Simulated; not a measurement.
**CH₂N (quartet): PBE, BLYP, r2SCAN, B97M-V, PBE0, B3LYP over vertical spin and charge gaps, def2-QZVPP**

How well do these functionals follow the top wave-function level for CH₂N (quartet) over vertical spin and charge gaps?

Method: def2-QZVPP, all electrons in the functionals; program: unnamed code, Gaussian basis.

The runs, in order: PBE, BLYP, r2SCAN, B97M-V, PBE0, B3LYP, at charge 0, quartet; charge 0, doublet; charge 0, sextet; charge 1, triplet; charge 1, quintet.

## (1) The geometry

The geometry is a PBE0/def2-TZVP stationary point (not a proven minimum).

4 atoms, charge 0, spin multiplicity 4.

Atoms are counted from 1 here; the program's logs count them from 0.

Bond lengths: N1–C2 1.434 Å, N1–H3 1.028 Å, C2–H4 1.090 Å. Angles: C2–N1–H3 110.2°, N1–C2–H4 121.0°.

No dispersion term is added; B97M-V holds VV10 nonlocal correlation. B3LYP takes the VWN-RPA correlation.

The geometry shown and the zero of energy belong to the point charge 0, quartet. The yardstick, UCCSD(T), and other wave-function levels (R restricted, U unrestricted, valence and pair active spaces) come from earlier runs.

## (2) PBE, charge 0, quartet

The input, in.yaml:

```yaml
crystal:
  periodic: [false, false, false]
  atoms:
    - {symbol: N, position_ang: [-0.030066, -0.130755, 0.661245]}
    - {symbol: C, position_ang: [0.116167, 0.102607, -0.745850]}
    - {symbol: H, position_ang: [-0.282647, 0.742725, 1.141042]}
    - {symbol: H, position_ang: [-0.683794, -0.148384, -1.442336]}
basis:
  gaussian: {orbitals: "def2-QZVPP.json"}
magnetization: {spin_polarized: true, initial_magnetization: 3}
hamiltonian: {xc: {name: PBE}}
output: {orbitals: {seedname: orbitals}}
```

Run with:

```bash
dft run in.yaml --threads 1 --pin off --events-out ev --progress --plain --max-ram 2393MiB
```

The log of the run, cut to the lines that bear on the results:

```text
Functional definition: PBE
  name "PBE"
  cite "Perdew, Burke & Ernzerhof, Phys. Rev. Lett. 77, 3865 (1996) doi:10.1103/PhysRevLett.77.3865"
  parent pbe
[...]
470 factors; their error is unknown
[...]
mean field -2550.83211671 eV, -93.7413512730 hartree, gradient 3.3e-5 eV, S^2 3.755183; 1 other end points of the search recorded, 0 dependent functions left out
reference -2550.83215510 eV, -93.7413526839 hartree; 9, 6 occupied and 165, 168 virtual orbitals, 470 factors
Total energy: -2550.83215510 eV, -93.7413526839 hartree
```

It took 2.6 s on 1 thread of Arm Neoverse V2, shared host.

From the report: ⟨S²⟩ of the determinant 3.755 (pure quartet: 3.75).

## (3) PBE, charge 0, doublet

in.yaml, as its differences from that of step 2:

```diff
@@ -9,3 +9,3 @@
   gaussian: {orbitals: "def2-QZVPP.json"}
-magnetization: {spin_polarized: true, initial_magnetization: 3}
+magnetization: {spin_polarized: true, initial_magnetization: 1}
 hamiltonian: {xc: {name: PBE}}
```

Launched as before.

The log of the run, cut to the lines that bear on the results:

```text
Functional definition: PBE
  name "PBE"
  cite "Perdew, Burke & Ernzerhof, Phys. Rev. Lett. 77, 3865 (1996) doi:10.1103/PhysRevLett.77.3865"
  parent pbe
[...]
470 factors; their error is unknown
[...]
mean field -2553.11503747 eV, -93.8252470635 hartree, gradient 5.9e-6 eV, S^2 0.760973; 3 other end points of the search recorded, 0 dependent functions left out
reference -2553.11507110 eV, -93.8252482994 hartree; 8, 7 occupied and 166, 167 virtual orbitals, 470 factors
Total energy: -2553.11507110 eV, -93.8252482994 hartree
```

Run time: 4 s. Hardware: 1 thread of Arm Neoverse V2, shared host.

From the report: ⟨S²⟩ of the determinant 0.761 (pure doublet: 0.75).

From charge 0, quartet: -220.3 kJ/mol.

## (4) PBE, charge 0, sextet

in.yaml, as its differences from that of step 3:

```diff
@@ -9,3 +9,3 @@
   gaussian: {orbitals: "def2-QZVPP.json"}
-magnetization: {spin_polarized: true, initial_magnetization: 1}
+magnetization: {spin_polarized: true, initial_magnetization: 5}
 hamiltonian: {xc: {name: PBE}}
```

The command is unchanged.

The log of the run, cut to the lines that bear on the results:

```text
Functional definition: PBE
  name "PBE"
  cite "Perdew, Burke & Ernzerhof, Phys. Rev. Lett. 77, 3865 (1996) doi:10.1103/PhysRevLett.77.3865"
  parent pbe
[...]
470 factors; their error is unknown
[...]
mean field -2542.44375084 eV, -93.4330845130 hartree, gradient 1.7e-5 eV, S^2 8.753970; 1 other end points of the search recorded, 0 dependent functions left out
reference -2542.44378862 eV, -93.4330859014 hartree; 10, 5 occupied and 164, 169 virtual orbitals, 470 factors
Total energy: -2542.44378862 eV, -93.4330859014 hartree
```

It took 2.8 s on 1 thread of Arm Neoverse V2, shared host.

From the report: ⟨S²⟩ of the determinant 8.754 (pure sextet: 8.75).

From charge 0, quartet: +809.4 kJ/mol.

## (5) PBE, charge 1, triplet

in.yaml, as its differences from that of step 4:

```diff
@@ -9,3 +9,4 @@
   gaussian: {orbitals: "def2-QZVPP.json"}
-magnetization: {spin_polarized: true, initial_magnetization: 5}
+total_charge: 1
+magnetization: {spin_polarized: true, initial_magnetization: 2}
 hamiltonian: {xc: {name: PBE}}
```

Same command.

The log of the run, cut to the lines that bear on the results:

```text
Functional definition: PBE
  name "PBE"
  cite "Perdew, Burke & Ernzerhof, Phys. Rev. Lett. 77, 3865 (1996) doi:10.1103/PhysRevLett.77.3865"
  parent pbe
[...]
470 factors; their error is unknown
[...]
mean field -2541.99145166 eV, -93.4164628248 hartree, gradient 4.0e-5 eV, S^2 2.004722; 3 other end points of the search recorded, 0 dependent functions left out
reference -2541.99148333 eV, -93.4164639887 hartree; 8, 6 occupied and 166, 168 virtual orbitals, 470 factors
Total energy: -2541.99148333 eV, -93.4164639887 hartree
```

Wall time 3.5 s (1 thread of Arm Neoverse V2, shared host).

From the report: ⟨S²⟩ of the determinant 2.005 (pure triplet: 2.00).

From charge 0, quartet: +853.0 kJ/mol.

## (6) PBE, charge 1, quintet

in.yaml, as its differences from that of step 5:

```diff
@@ -10,3 +10,3 @@
 total_charge: 1
-magnetization: {spin_polarized: true, initial_magnetization: 2}
+magnetization: {spin_polarized: true, initial_magnetization: 4}
 hamiltonian: {xc: {name: PBE}}
```

Same command.

The log of the run, cut to the lines that bear on the results:

```text
Functional definition: PBE
  name "PBE"
  cite "Perdew, Burke & Ernzerhof, Phys. Rev. Lett. 77, 3865 (1996) doi:10.1103/PhysRevLett.77.3865"
  parent pbe
[...]
470 factors; their error is unknown
[...]
mean field -2538.40808418 eV, -93.2847764988 hartree, gradient 8.8e-6 eV, S^2 6.004513; 0 other end points of the search recorded, 0 dependent functions left out
reference -2538.40812098 eV, -93.2847778511 hartree; 9, 5 occupied and 165, 169 virtual orbitals, 470 factors
Total energy: -2538.40812098 eV, -93.2847778511 hartree
```

It took 2.1 s on 1 thread of Arm Neoverse V2, shared host.

From the report: ⟨S²⟩ of the determinant 6.005 (pure quintet: 6.00).

From charge 0, quartet: +1198.7 kJ/mol.

## (7) BLYP, charge 0, quartet

in.yaml, as its differences from that of step 6:

```diff
@@ -9,5 +9,3 @@
   gaussian: {orbitals: "def2-QZVPP.json"}
-total_charge: 1
-magnetization: {spin_polarized: true, initial_magnetization: 4}
-hamiltonian: {xc: {name: PBE}}
-output: {orbitals: {seedname: orbitals}}
+magnetization: {spin_polarized: true, initial_magnetization: 3}
+hamiltonian: {xc: {name: BLYP}}
```

The command is unchanged.

The log of the run, cut to the lines that bear on the results:

```text
Functional definition: BLYP
  name "BLYP"
  cite "Becke, Phys. Rev. A 38, 3098 (1988) doi:10.1103/PhysRevA.38.3098"
  cite "Lee, Yang & Parr, Phys. Rev. B 37, 785 (1988) doi:10.1103/PhysRevB.37.785"
[...]
470 factors; their error is unknown
[...]
mean field -2553.28888142 eV, -93.8316357108 hartree, gradient 2.8e-5 eV, S^2 3.754886; 1 other end points of the search recorded, 0 dependent functions left out
reference -2553.28916117 eV, -93.8316459915 hartree; 9, 6 occupied and 165, 168 virtual orbitals, 470 factors
Total energy: -2553.28916117 eV, -93.8316459915 hartree
```

It took 2.9 s on 1 thread of Arm Neoverse V2, shared host.

From the report: ⟨S²⟩ of the determinant 3.755 (pure quartet: 3.75).

## (8) BLYP, charge 0, doublet

in.yaml, as its differences from that of step 7:

```diff
@@ -9,3 +9,3 @@
   gaussian: {orbitals: "def2-QZVPP.json"}
-magnetization: {spin_polarized: true, initial_magnetization: 3}
+magnetization: {spin_polarized: true, initial_magnetization: 1}
 hamiltonian: {xc: {name: BLYP}}
```

Launched as before.

The log of the run, cut to the lines that bear on the results:

```text
Functional definition: BLYP
  name "BLYP"
  cite "Becke, Phys. Rev. A 38, 3098 (1988) doi:10.1103/PhysRevA.38.3098"
  cite "Lee, Yang & Parr, Phys. Rev. B 37, 785 (1988) doi:10.1103/PhysRevB.37.785"
[...]
470 factors; their error is unknown
[...]
mean field -2555.71328388 eV, -93.9207308578 hartree, gradient 6.6e-6 eV, S^2 0.759420; 3 other end points of the search recorded, 0 dependent functions left out
reference -2555.71354528 eV, -93.9207404643 hartree; 8, 7 occupied and 166, 167 virtual orbitals, 470 factors
Total energy: -2555.71354528 eV, -93.9207404643 hartree
```

Wall time 4.1 s (1 thread of Arm Neoverse V2, shared host).

From the report: ⟨S²⟩ of the determinant 0.759 (pure doublet: 0.75).

From charge 0, quartet: -233.9 kJ/mol.

## (9) BLYP, charge 0, sextet

in.yaml, as its differences from that of step 8:

```diff
@@ -9,3 +9,3 @@
   gaussian: {orbitals: "def2-QZVPP.json"}
-magnetization: {spin_polarized: true, initial_magnetization: 1}
+magnetization: {spin_polarized: true, initial_magnetization: 5}
 hamiltonian: {xc: {name: BLYP}}
```

Same command.

The log of the run, cut to the lines that bear on the results:

```text
Functional definition: BLYP
  name "BLYP"
  cite "Becke, Phys. Rev. A 38, 3098 (1988) doi:10.1103/PhysRevA.38.3098"
  cite "Lee, Yang & Parr, Phys. Rev. B 37, 785 (1988) doi:10.1103/PhysRevB.37.785"
[...]
470 factors; their error is unknown
[...]
mean field -2544.73102930 eV, -93.5171404460 hartree, gradient 3.5e-5 eV, S^2 8.753459; 1 other end points of the search recorded, 0 dependent functions left out
reference -2544.73130963 eV, -93.5171507482 hartree; 10, 5 occupied and 164, 169 virtual orbitals, 470 factors
Total energy: -2544.73130963 eV, -93.5171507482 hartree
```

Wall time 2.7 s (1 thread of Arm Neoverse V2, shared host).

From the report: ⟨S²⟩ of the determinant 8.753 (pure sextet: 8.75).

From charge 0, quartet: +825.7 kJ/mol.

## (10) BLYP, charge 1, triplet

in.yaml, as its differences from that of step 9:

```diff
@@ -9,3 +9,4 @@
   gaussian: {orbitals: "def2-QZVPP.json"}
-magnetization: {spin_polarized: true, initial_magnetization: 5}
+total_charge: 1
+magnetization: {spin_polarized: true, initial_magnetization: 2}
 hamiltonian: {xc: {name: BLYP}}
```

Same command.

The log of the run, cut to the lines that bear on the results:

```text
Functional definition: BLYP
  name "BLYP"
  cite "Becke, Phys. Rev. A 38, 3098 (1988) doi:10.1103/PhysRevA.38.3098"
  cite "Lee, Yang & Parr, Phys. Rev. B 37, 785 (1988) doi:10.1103/PhysRevB.37.785"
[...]
470 factors; their error is unknown
[...]
mean field -2544.62817932 eV, -93.5133607791 hartree, gradient 2.4e-5 eV, S^2 2.004944; 3 other end points of the search recorded, 0 dependent functions left out
reference -2544.62841463 eV, -93.5133694266 hartree; 8, 6 occupied and 166, 168 virtual orbitals, 470 factors
Total energy: -2544.62841463 eV, -93.5133694266 hartree
```

Wall time 3.9 s (1 thread of Arm Neoverse V2, shared host).

From the report: ⟨S²⟩ of the determinant 2.005 (pure triplet: 2.00).

From charge 0, quartet: +835.6 kJ/mol.

## (11) BLYP, charge 1, quintet

in.yaml, as its differences from that of step 10:

```diff
@@ -10,3 +10,3 @@
 total_charge: 1
-magnetization: {spin_polarized: true, initial_magnetization: 2}
+magnetization: {spin_polarized: true, initial_magnetization: 4}
 hamiltonian: {xc: {name: BLYP}}
```

The command is unchanged.

The log of the run, cut to the lines that bear on the results:

```text
Functional definition: BLYP
  name "BLYP"
  cite "Becke, Phys. Rev. A 38, 3098 (1988) doi:10.1103/PhysRevA.38.3098"
  cite "Lee, Yang & Parr, Phys. Rev. B 37, 785 (1988) doi:10.1103/PhysRevB.37.785"
[...]
470 factors; their error is unknown
[...]
mean field -2540.83666909 eV, -93.3740253479 hartree, gradient 3.0e-5 eV, S^2 6.003883; 0 other end points of the search recorded, 0 dependent functions left out
reference -2540.83691851 eV, -93.3740345141 hartree; 9, 5 occupied and 165, 169 virtual orbitals, 470 factors
Total energy: -2540.83691851 eV, -93.3740345141 hartree
```

Wall time 2.5 s (1 thread of Arm Neoverse V2, shared host).

From the report: ⟨S²⟩ of the determinant 6.004 (pure quintet: 6.00).

From charge 0, quartet: +1201.5 kJ/mol.

## (12) r2SCAN, charge 0, quartet

in.yaml, as its differences from that of step 11:

```diff
@@ -9,4 +9,3 @@
   gaussian: {orbitals: "def2-QZVPP.json"}
-total_charge: 1
-magnetization: {spin_polarized: true, initial_magnetization: 4}
-hamiltonian: {xc: {name: BLYP}}
+magnetization: {spin_polarized: true, initial_magnetization: 3}
+hamiltonian: {xc: {name: r2SCAN}}
```

The command is unchanged.

The log of the run, cut to the lines that bear on the results:

```text
Functional definition: r2SCAN
  name "r2SCAN"
  cite "Furness, Kaplan, Ning, Perdew & Sun, J. Phys. Chem. Lett. 11, 8208 (2020) doi:10.1021/acs.jpclett.0c02405"
  cite "Furness, Kaplan, Ning, Perdew & Sun, J. Phys. Chem. Lett. 11, 9248 (2020) doi:10.1021/acs.jpclett.0c03077"
  parent r2scan
[...]
470 factors; their error is unknown
[...]
mean field -2552.83994152 eV, -93.8151374739 hartree, gradient 5.4e-5 eV, S^2 3.759941; 2 other end points of the search recorded, 0 dependent functions left out
reference -2552.83995455 eV, -93.8151379526 hartree; 9, 6 occupied and 165, 168 virtual orbitals, 470 factors
Total energy: -2552.83995455 eV, -93.8151379526 hartree
```

Wall time 6 s (1 thread of Arm Neoverse V2, shared host).

From the report: ⟨S²⟩ of the determinant 3.760 (pure quartet: 3.75).

## (13) r2SCAN, charge 0, doublet

in.yaml, as its differences from that of step 12:

```diff
@@ -9,3 +9,3 @@
   gaussian: {orbitals: "def2-QZVPP.json"}
-magnetization: {spin_polarized: true, initial_magnetization: 3}
+magnetization: {spin_polarized: true, initial_magnetization: 1}
 hamiltonian: {xc: {name: r2SCAN}}
```

Same command.

The log of the run, cut to the lines that bear on the results:

```text
Functional definition: r2SCAN
  name "r2SCAN"
  cite "Furness, Kaplan, Ning, Perdew & Sun, J. Phys. Chem. Lett. 11, 8208 (2020) doi:10.1021/acs.jpclett.0c02405"
  cite "Furness, Kaplan, Ning, Perdew & Sun, J. Phys. Chem. Lett. 11, 9248 (2020) doi:10.1021/acs.jpclett.0c03077"
  parent r2scan
[...]
470 factors; their error is unknown
[...]
mean field -2554.64287609 eV, -93.8813940970 hartree, gradient 1.9e-5 eV, S^2 0.821260; 5 other end points of the search recorded, 0 dependent functions left out
reference -2554.64288805 eV, -93.8813945365 hartree; 8, 7 occupied and 166, 167 virtual orbitals, 470 factors
Total energy: -2554.64288805 eV, -93.8813945365 hartree
```

It took 11 s on 1 thread of Arm Neoverse V2, shared host.

From the report: ⟨S²⟩ of the determinant 0.821 (pure doublet: 0.75).

From charge 0, quartet: -174.0 kJ/mol.

## (14) r2SCAN, charge 0, sextet

in.yaml, as its differences from that of step 13:

```diff
@@ -9,3 +9,3 @@
   gaussian: {orbitals: "def2-QZVPP.json"}
-magnetization: {spin_polarized: true, initial_magnetization: 1}
+magnetization: {spin_polarized: true, initial_magnetization: 5}
 hamiltonian: {xc: {name: r2SCAN}}
```

Same command.

The log of the run, cut to the lines that bear on the results:

```text
Functional definition: r2SCAN
  name "r2SCAN"
  cite "Furness, Kaplan, Ning, Perdew & Sun, J. Phys. Chem. Lett. 11, 8208 (2020) doi:10.1021/acs.jpclett.0c02405"
  cite "Furness, Kaplan, Ning, Perdew & Sun, J. Phys. Chem. Lett. 11, 9248 (2020) doi:10.1021/acs.jpclett.0c03077"
  parent r2scan
[...]
470 factors; their error is unknown
[...]
mean field -2544.59748282 eV, -93.5122327036 hartree, gradient 5.2e-5 eV, S^2 8.757436; 1 other end points of the search recorded, 0 dependent functions left out
reference -2544.59749563 eV, -93.5122331741 hartree; 10, 5 occupied and 164, 169 virtual orbitals, 470 factors
Total energy: -2544.59749563 eV, -93.5122331741 hartree
```

It took 6 s on 1 thread of Arm Neoverse V2, shared host.

From the report: ⟨S²⟩ of the determinant 8.757 (pure sextet: 8.75).

From charge 0, quartet: +795.3 kJ/mol.

## (15) r2SCAN, charge 1, triplet

in.yaml, as its differences from that of step 14:

```diff
@@ -9,3 +9,4 @@
   gaussian: {orbitals: "def2-QZVPP.json"}
-magnetization: {spin_polarized: true, initial_magnetization: 5}
+total_charge: 1
+magnetization: {spin_polarized: true, initial_magnetization: 2}
 hamiltonian: {xc: {name: r2SCAN}}
```

The command is unchanged.

The log of the run, cut to the lines that bear on the results:

```text
Functional definition: r2SCAN
  name "r2SCAN"
  cite "Furness, Kaplan, Ning, Perdew & Sun, J. Phys. Chem. Lett. 11, 8208 (2020) doi:10.1021/acs.jpclett.0c02405"
  cite "Furness, Kaplan, Ning, Perdew & Sun, J. Phys. Chem. Lett. 11, 9248 (2020) doi:10.1021/acs.jpclett.0c03077"
  parent r2scan
[...]
470 factors; their error is unknown
[...]
mean field -2543.83469735 eV, -93.4842008544 hartree, gradient 3.7e-5 eV, S^2 2.012400; 2 other end points of the search recorded, 0 dependent functions left out
reference -2543.83470735 eV, -93.4842012221 hartree; 8, 6 occupied and 166, 168 virtual orbitals, 470 factors
Total energy: -2543.83470735 eV, -93.4842012221 hartree
```

It took 6.5 s on 1 thread of Arm Neoverse V2, shared host.

From the report: ⟨S²⟩ of the determinant 2.012 (pure triplet: 2.00).

From charge 0, quartet: +868.9 kJ/mol.

## (16) r2SCAN, charge 1, quintet

in.yaml, as its differences from that of step 15:

```diff
@@ -10,3 +10,3 @@
 total_charge: 1
-magnetization: {spin_polarized: true, initial_magnetization: 2}
+magnetization: {spin_polarized: true, initial_magnetization: 4}
 hamiltonian: {xc: {name: r2SCAN}}
```

Same command.

The log of the run, cut to the lines that bear on the results:

```text
Functional definition: r2SCAN
  name "r2SCAN"
  cite "Furness, Kaplan, Ning, Perdew & Sun, J. Phys. Chem. Lett. 11, 8208 (2020) doi:10.1021/acs.jpclett.0c02405"
  cite "Furness, Kaplan, Ning, Perdew & Sun, J. Phys. Chem. Lett. 11, 9248 (2020) doi:10.1021/acs.jpclett.0c03077"
  parent r2scan
[...]
470 factors; their error is unknown
[...]
mean field -2540.64537918 eV, -93.3669955735 hartree, gradient 3.4e-5 eV, S^2 6.007867; 0 other end points of the search recorded, 0 dependent functions left out
reference -2540.64539105 eV, -93.3669960099 hartree; 9, 5 occupied and 165, 169 virtual orbitals, 470 factors
Total energy: -2540.64539105 eV, -93.3669960099 hartree
```

Run time: 4.4 s. Hardware: 1 thread of Arm Neoverse V2, shared host.

From the report: ⟨S²⟩ of the determinant 6.008 (pure quintet: 6.00).

From charge 0, quartet: +1176.6 kJ/mol.

## (17) B97M-V, charge 0, quartet

in.yaml, as its differences from that of step 16:

```diff
@@ -9,4 +9,3 @@
   gaussian: {orbitals: "def2-QZVPP.json"}
-total_charge: 1
-magnetization: {spin_polarized: true, initial_magnetization: 4}
-hamiltonian: {xc: {name: r2SCAN}}
+magnetization: {spin_polarized: true, initial_magnetization: 3}
+hamiltonian: {xc: {name: B97M-V}}
```

Launched as before.

The log of the run, cut to the lines that bear on the results:

```text
Functional definition: B97M-V
  name "B97M-V"
  cite "Mardirossian & Head-Gordon, J. Chem. Phys. 142, 074111 (2015) doi:10.1063/1.4907719"
  cite "Becke, J. Chem. Phys. 107, 8554 (1997) doi:10.1063/1.475007"
  cite "Vydrov & Van Voorhis, J. Chem. Phys. 133, 244103 (2010) doi:10.1063/1.3521275"
  # Of w^i u^j: cxij and so on, Table III.
[...]
  gx(w, u) = cx00 + cx01*u + cx02*u^2 + (cx10 + cx11*u)*w
[...]
  gos(w, u) = cos00 + cos01*u + cos03*u^3 + cos10*w + cos32*w^3*u^2
[...]
      + integral(e_c_pw_mod_opposite_spin*gos(b97_w_opposite, b97_u_opposite)) + vv10(b, c)
470 factors; their error is unknown
[...]
mean field -2553.77158527 eV, -93.8493747502 hartree, gradient 3.5e-5 eV, S^2 3.759394; 0 other end points of the search recorded, 0 dependent functions left out
reference -2553.77163753 eV, -93.8493766708 hartree; 9, 6 occupied and 165, 168 virtual orbitals, 470 factors
Total energy: -2553.77163753 eV, -93.8493766708 hartree
```

Run time: 8.5 s. Hardware: 1 thread of Arm Neoverse V2, shared host; peak memory 0.27 GiB.

From the report: ⟨S²⟩ of the determinant 3.759 (pure quartet: 3.75).

## (18) B97M-V, charge 0, doublet

in.yaml, as its differences from that of step 17:

```diff
@@ -9,3 +9,3 @@
   gaussian: {orbitals: "def2-QZVPP.json"}
-magnetization: {spin_polarized: true, initial_magnetization: 3}
+magnetization: {spin_polarized: true, initial_magnetization: 1}
 hamiltonian: {xc: {name: B97M-V}}
```

Launched as before.

The log of the run, cut to the lines that bear on the results:

```text
Functional definition: B97M-V
  name "B97M-V"
  cite "Mardirossian & Head-Gordon, J. Chem. Phys. 142, 074111 (2015) doi:10.1063/1.4907719"
  cite "Becke, J. Chem. Phys. 107, 8554 (1997) doi:10.1063/1.475007"
  cite "Vydrov & Van Voorhis, J. Chem. Phys. 133, 244103 (2010) doi:10.1063/1.3521275"
  # Of w^i u^j: cxij and so on, Table III.
[...]
  gx(w, u) = cx00 + cx01*u + cx02*u^2 + (cx10 + cx11*u)*w
[...]
  gos(w, u) = cos00 + cos01*u + cos03*u^3 + cos10*w + cos32*w^3*u^2
[...]
      + integral(e_c_pw_mod_opposite_spin*gos(b97_w_opposite, b97_u_opposite)) + vv10(b, c)
470 factors; their error is unknown
[...]
mean field -2555.80002292 eV, -93.9239184589 hartree, gradient 1.2e-5 eV, S^2 0.775514; 3 other end points of the search recorded, 0 dependent functions left out
reference -2555.80007136 eV, -93.9239202390 hartree; 8, 7 occupied and 166, 167 virtual orbitals, 470 factors
Total energy: -2555.80007136 eV, -93.9239202390 hartree
```

Run time: 13 s. Hardware: 1 thread of Arm Neoverse V2, shared host; peak memory 0.27 GiB.

From the report: ⟨S²⟩ of the determinant 0.776 (pure doublet: 0.75).

From charge 0, quartet: -195.7 kJ/mol.

[end of part 1 of 2]
